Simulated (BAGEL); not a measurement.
**C4H8 (isobutene): HF/6-31G(d) (density fitting with cc-pvqz-jkfit, spherical functions)**

Aim: the energy change on altering one bond length of C4H8 (isobutene) at HF/6-31G* (density fitting with cc-pvqz-jkfit, spherical functions), from 2 runs. 

The results are computed with BAGEL 1.2.2.

**Measured values to compare with.**

NIST CCCBDB quotes, for the gas: dipole moment 0.5 D.

The results are compared with them further down.

## Step 1: The molecule

C4H8: 12 atoms, total charge 0, spin state singlet. As SMILES, `C=C(C)C`. The coordinates come from a PBE0-D4/def2-TZVP relaxation.

Bond lengths: C1–C2 1.329 Å, C2–C3 1.496 Å, C2–C4 1.496 Å, C1–H5 1.085 Å, C1–H6 1.085 Å, C3–H7 1.095 Å, C3–H8 1.091 Å, C3–H9 1.095 Å, C4–H10 1.095 Å, C4–H11 1.091 Å, C4–H12 1.095 Å. Some angles: C1–C2–C3 122.2°, C1–C2–C4 122.2°, C3–C2–C4 115.7°, C2–C1–H5 121.4°, C2–C1–H6 121.4°, C2–C3–H7 110.8°, C2–C3–H8 111.8°, C2–C3–H9 110.8°, C2–C4–H10 110.8°, C2–C4–H11 111.8°.

## Step 2: The energy at HF/6-31G(d) (density fitting with cc-pvqz-jkfit, spherical functions)

Input file input.json:

```json
{ "bagel" : [

{
  "title" : "molecule",
  "basis" : "6-31gs.json",
  "df_basis" : "cc-pvqz-jkfit",
  "angstrom" : "true",
  "geometry" : [
    { "atom" : "C", "xyz" : [      -0.574120,       1.411480,      -0.250890 ] },
    { "atom" : "C", "xyz" : [      -0.080110,       0.196690,      -0.034980 ] },
    { "atom" : "C", "xyz" : [       0.052960,      -0.375770,       1.340390 ] },
    { "atom" : "C", "xyz" : [       0.379100,      -0.686080,      -1.151630 ] },
    { "atom" : "H", "xyz" : [      -0.665480,       1.815140,      -1.253360 ] },
    { "atom" : "H", "xyz" : [      -0.904100,       2.041770,       0.567700 ] },
    { "atom" : "H", "xyz" : [      -0.516670,      -1.306910,       1.430310 ] },
    { "atom" : "H", "xyz" : [      -0.299190,       0.318290,       2.104310 ] },
    { "atom" : "H", "xyz" : [       1.096630,      -0.627710,       1.556930 ] },
    { "atom" : "H", "xyz" : [      -0.178340,      -1.628870,      -1.155760 ] },
    { "atom" : "H", "xyz" : [       0.254300,      -0.208180,      -2.123920 ] },
    { "atom" : "H", "xyz" : [       1.435040,      -0.949860,      -1.029100 ] }
  ]
},

{ "title" : "hf" },

{ "title" : "print", "file" : "orbitals.molden", "orbitals" : "true" }

]}
```

The basis set 6-31G* is read from a file made from the Basis Set Exchange's data (not shown).

Launch:

```bash
$ BAGEL_NUM_THREADS=1 BAGEL input.json > input.out
```

The program printed:

```text
* using 1 threads per process

  ===============================================================
  ===============================================================

  *** Geometry ***

  { "atom" : "C", "xyz" : [     -1.084930,      2.667311,     -0.474113 ] },
  { "atom" : "C", "xyz" : [     -0.151386,      0.371690,     -0.066103 ] },
  { "atom" : "C", "xyz" : [      0.100080,     -0.710102,      2.532970 ] },
  { "atom" : "C", "xyz" : [      0.716395,     -1.296503,     -2.176265 ] },
  { "atom" : "H", "xyz" : [     -1.257575,      3.430117,     -2.368507 ] },
  { "atom" : "H", "xyz" : [     -1.708501,      3.858386,      1.072798 ] },
  { "atom" : "H", "xyz" : [     -0.976365,     -2.469702,      2.702894 ] },
  { "atom" : "H", "xyz" : [     -0.565387,      0.601481,      3.976570 ] },
  { "atom" : "H", "xyz" : [      2.072330,     -1.186200,      2.942171 ] },
  { "atom" : "H", "xyz" : [     -0.337014,     -3.078118,     -2.184070 ] },
  { "atom" : "H", "xyz" : [      0.480557,     -0.393403,     -4.013627 ] },
  { "atom" : "H", "xyz" : [      2.711833,     -1.794975,     -1.944717 ] },

  Number of auxiliary basis functions:      832

  Since a DF basis is specified, we compute 2- and 3-index integrals:
    o Being stored without compression. Storage requirement is 0.035 GB

  Number of basis functions:       72
  Number of electrons      :       32

    * METHOD: MOLECULE                             0.80

  *** RHF ***

  === Nuclear Repulsion ===
   120.1760345125

      * DIIS with orbital gradients will be used.

  === RHF iteration (6-31gs.json) ===
      0       -155.99031387          0.01630499           0.10
      1       -156.09678178          0.00507264           0.09
      2       -156.10809092          0.00165875           0.09
      3       -156.10926961          0.00024211           0.09
      4       -156.10929984          0.00009936           0.09
      5       -156.10930500          0.00002117           0.09
      6       -156.10930546          0.00001103           0.09
      7       -156.10930555          0.00000370           0.09
      8       -156.10930557          0.00000058           0.09
      9       -156.10930557          0.00000017           0.09
     10       -156.10930557          0.00000006           0.09
     11       -156.10930557          0.00000002           0.09
     12       -156.10930557          0.00000000           0.09
    * SCF iteration converged.

    * Permanent dipole moment:
           (   -0.067727,     0.166899,    -0.029644) a.u.

    * METHOD: HF                                   1.39

    * METHOD: PRINT                                0.01

  ===============================================================
```

Run time: 2.4 s. Hardware: 1 thread of Arm Neoverse V1, shared host.

## Step 3: The distorted shape, same level

Input file job.json:

```json
{ "bagel" : [

{
  "title" : "molecule",
  "basis" : "6-31gs.json",
  "df_basis" : "cc-pvqz-jkfit",
  "angstrom" : "true",
  "geometry" : [
    { "atom" : "C", "xyz" : [      -0.711887,       1.676319,       0.084115 ] },
    { "atom" : "C", "xyz" : [      -0.217877,       0.461529,       0.300025 ] },
    { "atom" : "C", "xyz" : [      -0.084807,      -0.110931,       1.675395 ] },
    { "atom" : "C", "xyz" : [       0.379100,      -0.686080,      -1.151630 ] },
    { "atom" : "H", "xyz" : [      -0.803247,       2.079979,      -0.918355 ] },
    { "atom" : "H", "xyz" : [      -1.041867,       2.306609,       0.902705 ] },
    { "atom" : "H", "xyz" : [      -0.654437,      -1.042071,       1.765315 ] },
    { "atom" : "H", "xyz" : [      -0.436957,       0.583129,       2.439315 ] },
    { "atom" : "H", "xyz" : [       0.958863,      -0.362871,       1.891935 ] },
    { "atom" : "H", "xyz" : [      -0.178340,      -1.628870,      -1.155760 ] },
    { "atom" : "H", "xyz" : [       0.254300,      -0.208180,      -2.123920 ] },
    { "atom" : "H", "xyz" : [       1.435040,      -0.949860,      -1.029100 ] }
  ]
},

{ "title" : "hf" },

{ "title" : "print", "file" : "orbitals.molden", "orbitals" : "true" }

]}
```

The basis set 6-31G* is read from a file made from the Basis Set Exchange's data (not shown).

Launch:

```bash
$ BAGEL_NUM_THREADS=1 BAGEL job.json > job.out
```

The program printed:

```text
* using 1 threads per process

  ===============================================================
  ===============================================================

  *** Geometry ***

  { "atom" : "C", "xyz" : [     -1.345271,      3.167784,      0.158954 ] },
  { "atom" : "C", "xyz" : [     -0.411728,      0.872163,      0.566965 ] },
  { "atom" : "C", "xyz" : [     -0.160262,     -0.209629,      3.166038 ] },
  { "atom" : "C", "xyz" : [      0.716395,     -1.296503,     -2.176265 ] },
  { "atom" : "H", "xyz" : [     -1.517917,      3.930591,     -1.735439 ] },
  { "atom" : "H", "xyz" : [     -1.968843,      4.358859,      1.705865 ] },
  { "atom" : "H", "xyz" : [     -1.236707,     -1.969229,      3.335962 ] },
  { "atom" : "H", "xyz" : [     -0.825729,      1.101954,      4.609637 ] },
  { "atom" : "H", "xyz" : [      1.811988,     -0.685727,      3.575239 ] },
  { "atom" : "H", "xyz" : [     -0.337014,     -3.078118,     -2.184070 ] },
  { "atom" : "H", "xyz" : [      0.480557,     -0.393403,     -4.013627 ] },
  { "atom" : "H", "xyz" : [      2.711833,     -1.794975,     -1.944717 ] },

  Number of auxiliary basis functions:      832

  Since a DF basis is specified, we compute 2- and 3-index integrals:
    o Being stored without compression. Storage requirement is 0.035 GB

  Number of basis functions:       72
  Number of electrons      :       32

    * METHOD: MOLECULE                             0.80

  *** RHF ***

  === Nuclear Repulsion ===
   112.9061560012

      * DIIS with orbital gradients will be used.

  === RHF iteration (6-31gs.json) ===
      0       -155.93824947          0.01538678           0.09
      1       -156.03839883          0.00466448           0.09
      2       -156.04836244          0.00145555           0.09
      3       -156.04950897          0.00029306           0.09
      4       -156.04954321          0.00008974           0.09
      5       -156.04955186          0.00002757           0.09
      6       -156.04955263          0.00000891           0.09
      7       -156.04955272          0.00000265           0.09
      8       -156.04955273          0.00000083           0.09
      9       -156.04955273          0.00000025           0.09
     10       -156.04955273          0.00000009           0.09
     11       -156.04955273          0.00000003           0.09
     12       -156.04955273          0.00000001           0.09
     13       -156.04955273          0.00000000           0.09
    * SCF iteration converged.

    * Permanent dipole moment:
           (   -0.063008,     0.156004,    -0.031629) a.u.

    * METHOD: HF                                   1.48

    * METHOD: PRINT                                0.01

  ===============================================================
```

It took 2.4 s on 1 thread of Arm Neoverse V1, shared host.

## Step 4: What came out

At HF/6-31G* (density fitting with cc-pvqz-jkfit, spherical functions):

| quantity | value |
| --- | --- |
| first shape: total energy | -156.10931 Eh |
| first shape: dipole moment | 0.46 D |
| first shape: HOMO energy | -9.32 eV |
| first shape: LUMO energy | 5.19 eV |
| first shape: HOMO–LUMO gap | 14.51 eV |
| distorted shape: total energy | -156.04955 Eh |
| distorted shape: dipole moment | 0.44 D |
| distorted shape: HOMO energy | -9.56 eV |
| distorted shape: LUMO energy | 5.28 eV |
| distorted shape: HOMO–LUMO gap | 14.84 eV |
| energy change with the C2–C4 bond stretched from 1.496 to 1.944 Å | 1.626 eV |

**Reading.** With the C2–C4 bond stretched from 1.496 to 1.944 Å the energy rises by 1.63 eV (157 kJ/mol). The first shape isn't relaxed at this level, so the change isn't measured from a minimum. Experiment gives 0.50 D for the dipole moment (NIST CCCBDB), so the computed value is 0.04 D (7 %) too low.
